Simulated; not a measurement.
# SiH₅ (doublet): one geometry, many settings at distance Si1–H5 along a hydrogen transfer = 2.072 Å

What do other methods and options give for SiH₅ (doublet) at this geometry, and how long do they take?

Method: the settings change from run to run; program: unnamed code, Gaussian basis.

7 further runs of the same task are left out: 7 that didn't finish.

## (1) What is computed

The geometry derives from fragments relaxed apart (PBE0/def2-TZVP) and kept rigid, so it is no stationary point. A hydrogen atom is moved between rigid fragments.

6 atoms, charge 0, spin multiplicity 2.

Atoms are counted from 1 here; the program's logs count them from 0.

Bond lengths: Si1–H2 1.485 Å, Si1–H3 1.485 Å, Si1–H4 1.485 Å, H5–H6 0.745 Å. Angles: H2–Si1–H3 109.5°, H2–Si1–H4 109.5°, H3–Si1–H4 109.5°.

Coordinates:

```
atom     x (Å)     y (Å)     z (Å)
 Si1  -0.10359   0.00000   0.00000
  H2  -0.59846   1.39971   0.00000
  H3  -0.59846  -0.69985   1.21218
  H4  -0.59846  -0.69985  -1.21218
  H5   1.96841   0.00000   0.00000
  H6   2.71341   0.00000   0.00000
```

## (2) CASSCF(1,8)/cc-pVDZ

Contents of in.yaml:

```yaml
crystal:
  periodic: [false, false, false]
  atoms:
    - {symbol: Si, position_ang: [-0.103589, 0.000000, 0.000000]}
    - {symbol: H, position_ang: [-0.598461, 1.399708, 0.000000]}
    - {symbol: H, position_ang: [-0.598461, -0.699854, 1.212183]}
    - {symbol: H, position_ang: [-0.598461, -0.699854, -1.212183]}
    - {symbol: H, position_ang: [1.968411, 0.000000, 0.000000]}
    - {symbol: H, position_ang: [2.713411, 0.000000, 0.000000]}
basis:
  gaussian: {orbitals: cc-pVDZ, fitting: {mean_field: def2-universal-jkfit}}
magnetization: {spin_polarized: false, initial_magnetization: 1}
correlation: {active_space: {window: {electrons: 1, orbitals: 8}, states: [{multiplicity: 2, weights: [1, 0.5, 0.5, 1]}], root: 0}}
scf: {lower_state_search: full}
```

Started as:

```console
$ dft run in.yaml --threads 1 --pin off --events-out ev --progress --plain --max-ram 2393MiB
```

Standard output:

```text
Functional definition: HF
  name "HF"
  cite "Fock, Z. Phys. 61, 126 (1930) doi:10.1007/BF01340294"
  parent pbe
  exchange = exact_x
  correlation = 0
218 factors; integrals over basis functions are off by at most 3.6e-1 eV
mean field evaluation 1: about -7937.6374 eV, gradient 9.5e0 eV
mean field evaluation 2: about -7938.2812 eV, gradient 2.6e0 eV
mean field evaluation 4: about -7938.3556 eV, gradient 1.6e-1 eV
mean field evaluation 8: about -7898.0294 eV, gradient 3.3e1 eV
mean field evaluation 16: about -7938.3560 eV, gradient 2.7e-6 eV
mean field -7938.35597422 eV, -291.7292012417 hartree, gradient 1.6e-6 eV, S^2 0.750000; 3 other end points of the search recorded, 0 dependent functions left out
reference -7938.35597422 eV, -291.7292012417 hartree; 10, 9 occupied and 33, 34 virtual orbitals, 218 factors
state -7938.18463193 eV, -291.7229045286 hartree
state -7932.67942297 eV, -291.5205918310 hartree
state -7932.67942251 eV, -291.5205918141 hartree
state -7931.57480842 eV, -291.4799979949 hartree
Total energy: -7938.18463193 eV, -291.7229045286 hartree
```

Run time: 1 s. Hardware: 1 thread of Arm Neoverse N1, shared host.

From the report: 8 determinants; active occupations (of the averaged states) 0.33, 0.33, 0.17, 0.17, 0.00, 0.00, 0.00, 0.00.

## (3) MP2 on ROHF/6-31G

Changes to in.yaml since step 2:

```diff
@@ -10,5 +10,6 @@
 basis:
-  gaussian: {orbitals: cc-pVDZ, fitting: {mean_field: def2-universal-jkfit}}
+  gaussian: {orbitals: 6-31G}
 magnetization: {spin_polarized: false, initial_magnetization: 1}
-correlation: {active_space: {window: {electrons: 1, orbitals: 8}, states: [{multiplicity: 2, weights: [1, 0.5, 0.5, 1]}], root: 0}}
-scf: {lower_state_search: full}
+correlation: {method: mp2, electrons: outside_noble_gas}
+accuracy: high
+output: {forces: true}
```

Same command.

Standard output, cut to the lines that bear on the results:

```text
Functional definition: HF
  name "HF"
  cite "Fock, Z. Phys. 61, 126 (1930) doi:10.1007/BF01340294"
  parent pbe
[...]
529 factors; integrals over basis functions are off by at most 4.3e-9 eV
[...]
mean field -7936.73894973 eV, -291.6697766876 hartree, gradient 2.9e-8 eV, S^2 0.750000; 0 other end points of the search recorded, 0 dependent functions left out
[...]
5 core orbitals not correlated: weight in the atoms' cores, before any rotation towards them, 1.000 or more for the frozen orbitals, at most 0.000 for the correlated occupied ones
reference -7936.73894973 eV, -291.6697766876 hartree; 5, 4 occupied and 13, 14 virtual orbitals, 529 factors
second order -1.85136937 eV of doubles, -0.02997264 eV of singles
[...]
Total energy: -7938.62029174 eV, -291.7389147312 hartree
Atom 0 at    -0.103589     0.000000     0.000000 Å, force    -0.944834    -0.000004     0.000000 eV/Å
Atom 1 at    -0.598461     1.399708     0.000000 Å, force    -0.076563     0.450074    -0.000000 eV/Å
Atom 2 at    -0.598461    -0.699854     1.212183 Å, force    -0.076562    -0.225035     0.389771 eV/Å
Atom 3 at    -0.598461    -0.699854    -1.212183 Å, force    -0.076562    -0.225035    -0.389771 eV/Å
Atom 4 at     1.968411     0.000000     0.000000 Å, force     0.508497    -0.000000    -0.000000 eV/Å
Atom 5 at     2.713411     0.000000     0.000000 Å, force     0.666024     0.000000    -0.000000 eV/Å
Dipole moment:     0.095217     0.000000     0.000000 e Å
```

Wall time 0.91 s (1 thread of Arm Neoverse N1, shared host).

## (4) CISD/aug-cc-pVDZ

Changes to in.yaml since step 3:

```diff
@@ -10,6 +10,5 @@
 basis:
-  gaussian: {orbitals: 6-31G}
+  gaussian: {orbitals: aug-cc-pVDZ}
 magnetization: {spin_polarized: false, initial_magnetization: 1}
-correlation: {method: mp2, electrons: outside_noble_gas}
-accuracy: high
-output: {forces: true}
+correlation: {active_space: {ras: {orbitals: [4, 1, 62], electrons: 9, max_holes: 2, max_particles: 2}, fixed_orbitals: true}}
+scf: {lower_state_search: light}
```

The command is unchanged.

Standard output:

```text
Functional definition: HF
  name "HF"
  cite "Fock, Z. Phys. 61, 126 (1930) doi:10.1007/BF01340294"
  parent pbe
  exchange = exact_x
  correlation = 0
695 factors; integrals over basis functions are off by at most 9.0e-4 eV
mean field evaluation 1: about -7937.5786 eV, gradient 9.6e0 eV
mean field evaluation 2: about -7937.5782 eV, gradient 9.6e0 eV
mean field evaluation 4: about -7938.3767 eV, gradient 4.7e-1 eV
mean field evaluation 8: about -7938.3804 eV, gradient 5.0e-4 eV
mean field -7938.38040348 eV, -291.7300990004 hartree, gradient 2.0e-6 eV, S^2 0.750000; 0 other end points of the search recorded, 0 dependent functions left out
reference -7938.38040348 eV, -291.7300990004 hartree; 10, 9 occupied and 62, 63 virtual orbitals, 695 factors
state -7942.75969893 eV, -291.8910351398 hartree
Total energy: -7942.75969893 eV, -291.8910351398 hartree
```

Run time: 10 s. Hardware: 1 thread of Arm Neoverse N1, shared host.

From the report: 83,134 determinants.

## (5) BCCD(T) on ROHF/cc-pVDZ

Changes to in.yaml since step 4:

```diff
@@ -10,5 +10,6 @@
 basis:
-  gaussian: {orbitals: aug-cc-pVDZ}
+  gaussian: {orbitals: cc-pVDZ}
 magnetization: {spin_polarized: false, initial_magnetization: 1}
-correlation: {active_space: {ras: {orbitals: [4, 1, 62], electrons: 9, max_holes: 2, max_particles: 2}, fixed_orbitals: true}}
-scf: {lower_state_search: light}
+correlation: {method: bccd_t, electrons: all}
+scf: {lower_state_search: full}
+output: {forces: true}
```

Same command.

Standard output, cut to the lines that bear on the results:

```text
Functional definition: HF
  name "HF"
  cite "Fock, Z. Phys. 61, 126 (1930) doi:10.1007/BF01340294"
  parent pbe
[...]
395 factors; integrals over basis functions are off by at most 1.3e-3 eV
[...]
mean field -7938.35584398 eV, -291.7291964555 hartree, gradient 1.7e-6 eV, S^2 0.750000; 3 other end points of the search recorded, 0 dependent functions left out
reference -7938.35584398 eV, -291.7291964555 hartree; 10, 9 occupied and 33, 34 virtual orbitals, 395 factors
second order -3.62893616 eV of doubles, -0.04217259 eV of singles
cycle   1  -4.37125964 eV  change   -7.0e-1 eV  update   6.0e-2
[...]
cycle  10  -4.61686478 eV  change   -3.1e-6 eV  update   2.0e-6
perturbative correction -0.08051674 eV, -0.0029589358 hartree
[...]
Total energy: -7943.05322550 eV, -291.9018220424 hartree
Atom 0 at    -0.103589     0.000000     0.000000 Å, force    -0.967826    -0.000004    -0.000000 eV/Å
Atom 1 at    -0.598461     1.399708     0.000000 Å, force     0.009866     0.205357    -0.000000 eV/Å
Atom 2 at    -0.598461    -0.699854     1.212183 Å, force     0.009867    -0.102677     0.177840 eV/Å
Atom 3 at    -0.598461    -0.699854    -1.212183 Å, force     0.009867    -0.102677    -0.177840 eV/Å
Atom 4 at     1.968411     0.000000     0.000000 Å, force    -0.695438     0.000000     0.000000 eV/Å
Atom 5 at     2.713411     0.000000     0.000000 Å, force     1.633664     0.000000    -0.000000 eV/Å
Dipole moment:     0.074187     0.000000     0.000000 e Å
```

It took 18 s on 1 thread of Arm Neoverse N1, shared host.

From the report: correlation -4.6974 eV; largest double amplitude 0.03.

## (6) The runs in one table

```
                                          level         correlated  functions  energy (eV)    time
CASSCF(1,8)/cc-pVDZ (lowest root of an average)                            43   -7938.1846     1 s
                              MP2 on ROHF/6-31G  outside noble gas         23   -7938.6203  0.91 s
                               CISD/aug-cc-pVDZ  outside noble gas         72   -7942.7597    10 s
                        BCCD(T) on ROHF/cc-pVDZ                all         43   -7943.0532    18 s
```

## (7) Summary of results

```
quantity                          value
    runs                              4
quickest      MP2 on ROHF/6-31G, 0.91 s
 slowest  BCCD(T) on ROHF/cc-pVDZ, 18 s
```

**Reading.** Total energies in different bases, with other cores or another treatment of relativity can't be set against each other. BCCD(T) on ROHF/cc-pVDZ took 20 times as long as MP2 on ROHF/6-31G; the jobs differ in more than the method.
